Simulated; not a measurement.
According to plane-wave PAW PBEsol, BeO in the wurtzite structure (P6_3mc) relaxes to a = 2.693 Å, c = 4.373 Å. Be has 4 nearest neighbours from 1.64 Å (tetrahedral); O has 4 nearest neighbours from 1.64 Å (tetrahedral). Against the elements it lies at -2.78 eV/atom, with no fitted shifts.

It is gapped at this level: 7.51 eV (direct). The valence maximum lies at Γ and the conduction minimum at Γ. The screened hybrid HSE06 puts the gap at 9.55 eV. The electron mass is 0.54, 0.61, 0.61 mₑ (principal values). The hole mass is 0.38, 3.4, 3.4 mₑ (principal values).

The bulk modulus is 218 GPa. The relaxed-ion elastic constants in GPa are C11 = 437, C12 = 125, C13 = 89.7, C33 = 475, C44 = 138. The elastic constants imply a Debye temperature near 1240 K. Perturbation theory gives ε∞ = 3.11 (xx = yy), 3.17 (zz). Letting the ions move raises it to ε0 = 6.82 (xx = yy), 7.63 (zz). Born charges are Be +1.81, O -1.81 e. The phonon dispersion is stable (no imaginary branch). Without the LO–TO term the highest mode at Γ lies at 871 cm⁻¹.

Measured, for comparison: gap (eV) 11.29 [Γ/Γ; static lattice; as given in Anna Miglio, Véronique Brousseau-Couture, Emile Godbout et al., npj Computational Materials (2020), arXiv:2011.12765] against 7.51; HSE06 9.55; ε∞ 2.95 [temperature not stated; as given in Jiangang He, Cesare Franchini, Journal of Physics Condensed Matter (2017), arXiv:1706.08159] against 3.13; K_Hill (GPa) 224 [temperature not stated; as given in Cormac Toher, Corey Oses, Jose J. Plata et al., Physical Review Materials (2017), arXiv:1611.05714] against 218. The calculation is for a static lattice.

The cell was relaxed with PBEsol under the symmetry of its start. The references are the lowest solids computed at this level, not always the standard phases (solids in place of the gases).

Potentials: the earlier of the program's two PAW sets. The files were generated under PBE; for other functionals the program regenerates the frozen cores, and for LDA and PBEsol the local potential too.
